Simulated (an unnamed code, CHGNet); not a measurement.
2H MoTe₂: properties by level of theory

Reference values: lattice constant a 3.518 Å (measured, 300 K, not corrected to a static lattice; as tabulated in arXiv:1605.07067); lattice parameter c 13.974 Å (measured, 300 K, no zero-point or thermal correction; as tabulated in arXiv:1605.07067).

| level (code) | lattice constant a (Å) | lattice parameter c (Å) | enthalpy of formation (eV/atom) |
|---|---|---|---|
| CHGNet-r²SCAN | 3.560 | 14.817 | -0.349 |
| RPBE (unnamed code) | 3.590 | 19.064 | ___ |
| PBEsol-D3(BJ) (unnamed code) | ___ | 13.331 | ___ |

Q: Fill in the missing entries.

A: 
- RPBE (unnamed code), enthalpy of formation (eV/atom): -0.265
- PBEsol-D3(BJ) (unnamed code), lattice constant a (Å): 3.434
- PBEsol-D3(BJ) (unnamed code), enthalpy of formation (eV/atom): -0.292

Differences from the reference values (errors of the level alone only where the reference is corrected to a static lattice):

```json
[
 {"level": "CHGNet-r²SCAN", "lattice constant a (%)": "+1.19", "lattice parameter c (%)": "+6.03"},
 {"level": "RPBE", "lattice constant a (%)": "+2.05", "lattice parameter c (%)": "+36"},
 {"level": "PBEsol-D3(BJ)", "lattice constant a (%)": "-2.39", "lattice parameter c (%)": "-4.60"}
]
```

Nearest: lattice constant a, not ranked (reference at room or unstated temperature); lattice parameter c, not ranked (reference at room or unstated temperature).

Machine-learned potentials (CHGNet-r²SCAN) are trained on DFT data: a solid inside that data is no test of them.

Caveats: an element that serves as reference has a cell well above its measured volume (RPBE); for a layered or molecular solid the relaxed cell lies over 5 % above the published volume, where the minimum can be shallow (RPBE); the cell comes from a level without a dispersion term, which matters for the spacing of layers, chains or molecules (RPBE). The unnamed code's density-functional and Hartree–Fock values are scalar-relativistic unless marked +SOC, with PAW data made under PBE.

Differences are worked out from the printed values.

The computed numbers hold no vibrational or temperature effects.
